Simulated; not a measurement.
## Property card for Nb

Nb:
```
Nb
1.0
   -1.64827     1.64827     1.64827
    1.64827    -1.64827     1.64827
    1.64827     1.64827    -1.64827
Nb
1
Direct
  0.00000   0.00000   0.00000
```

Space group Im-3m (No. 229), bcc (W type); conventional cell a = b = c = 3.297 Å, α = β = γ = 90.00°.

Method: plane-wave PAW r²SCAN+D4. Geometry: relaxed at this level of theory. Other levels are named where they apply.

**Cell and energy**

- Volume per atom = 17.91 Å³
- Density = 8.61 g/cm³

**Electronic structure**

Electronic character: metallic (no gap)
Density of states at the Fermi level: 1.4 states/eV per atom (mean over ±0.08 eV)

**Mechanics**

- Bulk modulus (Birch–Murnaghan fit): 174 GPa
- Pressure derivative B′: 3.7
- Elastic constants (relaxed ions, GPa): C11 = 255, C12 = 138, C44 = 12.1
- Mechanical stability: stable (all eigenvalues of C positive)
- Hill bulk and shear moduli: 177 and 24.2 GPa
- Young's modulus: 69.3 GPa
- Poisson's ratio: 0.43
- Debye temperature from the elastic constants: 217 K

Measured values beside these (the calculation is for a static lattice, so differences also hold thermal and zero-point effects unless the basis says static lattice):

```tsv
quantity	measured	r²SCAN+D4	basis and source
a (Å)	3.294	3.297	static lattice; 0 K; static lattice: zero-point anharmonic expansion removed; as given in Daniel Mejia-Rodriguez, S. B. Trickey, Physical review. B. (2018), arXiv:1807.09216
B₀ (GPa)	173	174	static lattice; 0 K; 0 K value with the zero-point phonon effect removed; as given in Daniel Mejia-Rodriguez, S. B. Trickey, Physical review. B. (2018), arXiv:1807.09216
C11 (GPa)	253	255	0 K or low temperature; 4 K; as given in Rui Wang, Xiaoxiao Ma, Linfeng Zhang et al., Physical Review Materials (2022), arXiv:2209.12322
C12 (GPa)	133	138	0 K or low temperature; 4 K; as given in Rui Wang, Xiaoxiao Ma, Linfeng Zhang et al., Physical Review Materials (2022), arXiv:2209.12322
C44 (GPa)	30.8	12.1	0 K or low temperature; 4 K; as given in Rui Wang, Xiaoxiao Ma, Linfeng Zhang et al., Physical Review Materials (2022), arXiv:2209.12322
```

The r²SCAN+D4 relaxation kept the symmetry of its start. The run is not spin-polarised. The pairwise dispersion correction was not fitted to metals. As this level gives no gap, shear constants depend on the k-mesh and smearing (Fermi–Dirac, 0.1 eV here). On the denser mesh and wider smearing of the elastic run this cell carries a stress of 0.4 GPa. Spin–orbit coupling is left out wherever it is not named.

Potentials: the later of the program's two PAW sets.
